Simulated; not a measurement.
**BH2 (doublet): one geometry, many settings at angle H2–B1–H3 = 129.4°**

What do other methods and options give for BH2 (doublet) at this geometry, and how long do they take?

Program: an electronic-structure code, Gaussian basis. Level of theory: the settings change from run to run. These are calculated values, not measurements.

13 further runs of the same task are left out: 1 for a mislabelled method, 8 that didn't finish, 4 set aside as unsound or not needed.

## Step 1: The geometry

The geometry derives from a PBE0/def2-TZVP stationary point (not a proven minimum). One angle is set to the value named; bond lengths are kept.

3 atoms, charge 0, spin multiplicity 2.

Atoms are counted from 1 here; the program's logs count them from 0.

Bond lengths: B1–H2 1.191 Å, B1–H3 1.191 Å. Angles: H2–B1–H3 129.4°.

## Step 2: CCSD(T) on ROHF/aug-cc-pVDZ

in.yaml

```yaml
crystal:
  periodic: [false, false, false]
  atoms:
    - {symbol: B, position_ang: [0.000000, -0.080006, 0.000000]}
    - {symbol: H, position_ang: [0.000000, 0.429067, -1.077008]}
    - {symbol: H, position_ang: [0.000000, 0.429067, 1.077008]}
basis:
  gaussian: {orbitals: aug-cc-pVDZ}
magnetization: {spin_polarized: false, initial_magnetization: 1}
correlation: {method: ccsd_t, electrons: outside_noble_gas}
accuracy: high
```

The run is started by

```bash
dft run in.yaml --threads 1 --pin off --events-out ev --progress --plain --max-ram 2393MiB
```

Log (excerpt; [...] marks lines left out):

```text
Functional definition: HF
  name "HF"
  cite "Fock, Z. Phys. 61, 126 (1930) doi:10.1007/BF01340294"
  parent pbe
[...]
739 factors; integrals over basis functions are off by at most 2.8e-9 eV
[...]
mean field -700.75708582 eV, -25.7523479137 hartree, gradient 1.2e-8 eV, S^2 0.750000; 5 other end points of the search recorded, 0 dependent functions left out
[...]
determinant -700.75708582 eV, -25.7523479137 hartree, with singles and doubles -703.21981719 eV, -25.8428516221 hartree
determinant -699.35407191 eV, -25.7007881035 hartree, with singles and doubles -702.03776877 eV, -25.7994121442 hartree
1 core orbitals not correlated: weight in the atoms' cores, before any rotation towards them, 1.000 or more for the frozen orbitals, at most 0.000 for the correlated occupied ones
reference -700.75708582 eV, -25.7523479137 hartree; 3, 2 occupied and 37, 38 virtual orbitals, 739 factors
second order -1.87948392 eV of doubles, -0.02324725 eV of singles
cycle   1  -2.44535362 eV  change   -1.2e-1 eV  update   1.5e-2
[...]
cycle  19  -2.45363620 eV  change  -2.2e-11 eV  update  4.0e-10
perturbative correction -0.03760666 eV, -0.0013820191 hartree
Total energy: -703.24832868 eV, -25.8438994001 hartree
```

Run time: 1.4 s. Hardware: 1 thread of Arm Neoverse V1, shared host.

From the report: correlation -2.4912 eV; T1 0.015; largest double amplitude 0.03.

## Step 3: CASSCF(1,4)/aug-cc-pVDZ

in.yaml: that of step 2 with these lines changed.

```diff
@@ -9,3 +9,2 @@
 magnetization: {spin_polarized: false, initial_magnetization: 1}
-correlation: {method: ccsd_t, electrons: outside_noble_gas}
-accuracy: high
+correlation: {active_space: {window: {electrons: 1, orbitals: 4}, states: [{multiplicity: 2, weights: [1, 0.5]}], root: 1}}
```

Launched as before.

Log:

```text
Functional definition: HF
  name "HF"
  cite "Fock, Z. Phys. 61, 126 (1930) doi:10.1007/BF01340294"
  parent pbe
  exchange = exact_x
  correlation = 0
659 factors; integrals over basis functions are off by at most 1.1e-7 eV
mean field evaluation 1: about -700.0590 eV, gradient 8.5e0 eV
mean field evaluation 2: about -700.0581 eV, gradient 8.5e0 eV
mean field evaluation 4: about -700.7514 eV, gradient 5.1e-1 eV
mean field evaluation 8: about -700.7571 eV, gradient 1.4e-3 eV
mean field evaluation 16: about -699.3541 eV, gradient 2.0e-5 eV
mean field evaluation 32: about -699.3393 eV, gradient 1.7e0 eV
mean field -700.75708583 eV, -25.7523479142 hartree, gradient 1.1e-6 eV, S^2 0.750000; 5 other end points of the search recorded, 0 dependent functions left out
reference -700.75708583 eV, -25.7523479142 hartree; 4, 3 occupied and 37, 38 virtual orbitals, 659 factors
state -700.72130676 eV, -25.7510330574 hartree
state -699.28031732 eV, -25.6980776722 hartree
Total energy: -699.28031732 eV, -25.6980776722 hartree
```

It took 0.45 s on 1 thread of Arm Neoverse V1, shared host.

From the report: 4 determinants; active occupations (of the averaged states) 0.67, 0.33, 0.00, 0.00.

## Step 4: CCSDT(Q) on ROHF/6-31G*

in.yaml

```yaml
crystal:
  periodic: [false, false, false]
  atoms:
    - {symbol: B, position_ang: [0.000000, -0.080006, 0.000000]}
    - {symbol: H, position_ang: [0.000000, 0.429067, -1.077008]}
    - {symbol: H, position_ang: [0.000000, 0.429067, 1.077008]}
basis:
  gaussian: {orbitals: "6-31G*"}
magnetization: {spin_polarized: false, initial_magnetization: 1}
correlation: {method: ccsdt_q, electrons: valence}
output: {forces: true}
```

Launched as before.

Log (excerpt; [...] marks lines left out):

```text
Functional definition: HF
  name "HF"
  cite "Fock, Z. Phys. 61, 126 (1930) doi:10.1007/BF01340294"
  parent pbe
[...]
330 factors; integrals over basis functions are off by at most 1.6e-7 eV
[...]
mean field -700.65250636 eV, -25.7485046894 hartree, gradient 3.8e-6 eV, S^2 0.750000; 3 other end points of the search recorded, 0 dependent functions left out
determinant -700.65250636 eV, -25.7485046894 hartree, with singles and doubles -702.60907880 eV, -25.8204074002 hartree
determinant -699.19276770 eV, -25.6948602829 hartree, with singles and doubles -701.40733601 eV, -25.7762441674 hartree
1 core orbitals not correlated: weight in the atoms' cores, before any rotation towards them, 1.000 or more for the frozen orbitals, at most 0.000 for the correlated occupied ones
reference -700.65250636 eV, -25.7485046894 hartree; 3, 2 occupied and 15, 16 virtual orbitals, 330 factors
second order -1.49512506 eV of doubles, -0.01849765 eV of singles
cycle   1  -1.82735470 eV  change   -3.1e-1 eV  update   4.2e-2
[...]
cycle  12  -1.99534103 eV  change    1.6e-8 eV  update   2.4e-7
perturbative correction -0.00013567 eV, -0.0000049858 hartree
[...]
Total energy: -702.64798306 eV, -25.8218371054 hartree
Atom 0 at     0.000000    -0.080006     0.000000 Å, force     0.000000    -0.178749    -0.000000 eV/Å
Atom 1 at     0.000000     0.429067    -1.077008 Å, force     0.000000     0.089374    -0.056834 eV/Å
Atom 2 at     0.000000     0.429067     1.077008 Å, force    -0.000000     0.089374     0.056834 eV/Å
Dipole moment:     0.000000     0.076188    -0.000000 e Å
```

Run time: 4.5 s. Hardware: 1 thread of Arm Neoverse V1, shared host.

From the report: correlation -1.9955 eV; T1 0.013; largest double amplitude 0.06.

## Step 5: CCSDT on UHF/aug-cc-pVDZ

in.yaml

```yaml
crystal:
  periodic: [false, false, false]
  atoms:
    - {symbol: B, position_ang: [0.000000, -0.080006, 0.000000]}
    - {symbol: H, position_ang: [0.000000, 0.429067, -1.077008]}
    - {symbol: H, position_ang: [0.000000, 0.429067, 1.077008]}
basis:
  gaussian: {orbitals: aug-cc-pVDZ}
magnetization: {spin_polarized: true, initial_magnetization: 1}
correlation: {method: ccsdt, electrons: outside_noble_gas, diis_vectors: 1}
scf: {lower_state_search: off}
output: {forces: true}
```

Launched as before.

Log (excerpt; [...] marks lines left out):

```text
Functional definition: HF
  name "HF"
  cite "Fock, Z. Phys. 61, 126 (1930) doi:10.1007/BF01340294"
  parent pbe
[...]
659 factors; integrals over basis functions are off by at most 1.1e-7 eV
[...]
mean field -700.79394460 eV, -25.7537024489 hartree, gradient 1.9e-6 eV, S^2 0.753717; 0 other end points of the search recorded, 0 dependent functions left out
1 core orbitals not correlated: weight in the atoms' cores, before any rotation towards them, 1.000 or more for the frozen orbitals, at most 0.000 for the correlated occupied ones
reference -700.79394460 eV, -25.7537024489 hartree; 3, 2 occupied and 37, 38 virtual orbitals, 659 factors
second order -1.87031727 eV of doubles, -0.00000000 eV of singles
cycle   1  -2.26565507 eV  change   -4.0e-1 eV  update   4.6e-2
[...]
cycle  18  -2.46599290 eV  change    1.2e-7 eV  update   4.4e-7
[...]
Total energy: -703.25993750 eV, -25.8443260164 hartree
Atom 0 at     0.000000    -0.080006     0.000000 Å, force     0.000000    -0.335475    -0.000000 eV/Å
Atom 1 at     0.000000     0.429067    -1.077008 Å, force    -0.000000     0.167737    -0.292942 eV/Å
Atom 2 at     0.000000     0.429067     1.077008 Å, force    -0.000000     0.167737     0.292942 eV/Å
Dipole moment:    -0.000000     0.099409     0.000000 e Å
Checks for a lower state left out: starts, cluster_reference, orbital_swaps, neighbouring_geometries, increment
```

Run time: 20 s. Hardware: 1 thread of Arm Neoverse V1, shared host; peak memory 0.35 GiB.

From the report: ⟨S²⟩ of the determinant 0.754 (pure doublet: 0.75); correlation -2.4660 eV; T1 0.010; largest double amplitude 0.04.

## Step 6: The runs in one table

Where basis and cores are those of an earlier FCI/aug-cc-pVDZ run (-703.2604 eV), and the state is the same kind, the miss against it is given.

```csv
level,correlated,functions,energy (eV),from FCI (meV),time
CCSD(T) on ROHF/aug-cc-pVDZ,outside noble gas,41,-703.2483,12.1,1.4 s
"CASSCF(1,4)/aug-cc-pVDZ (excited root 1 of an average)",,41,-699.2803,,0.45 s
CCSDT(Q) on ROHF/6-31G*,valence,19,-702.6480,,4.5 s
CCSDT on UHF/aug-cc-pVDZ,outside noble gas,41,-703.2599,0.5,20 s
```

## Step 7: Results

```
quantity                                                           value
    runs                                                               4
quickest  CASSCF(1,4)/aug-cc-pVDZ (excited root 1 of an average), 0.45 s
 slowest                                  CCSDT on UHF/aug-cc-pVDZ, 20 s
```

What this shows: Total energies in different bases, with other cores or another treatment of relativity can't be set against each other. CCSDT on UHF/aug-cc-pVDZ took 45 times as long as CASSCF(1,4)/aug-cc-pVDZ (excited root 1 of an average); the jobs differ in more than the method. Among the correlated runs with a miss given, it spans +0 to +12 meV.
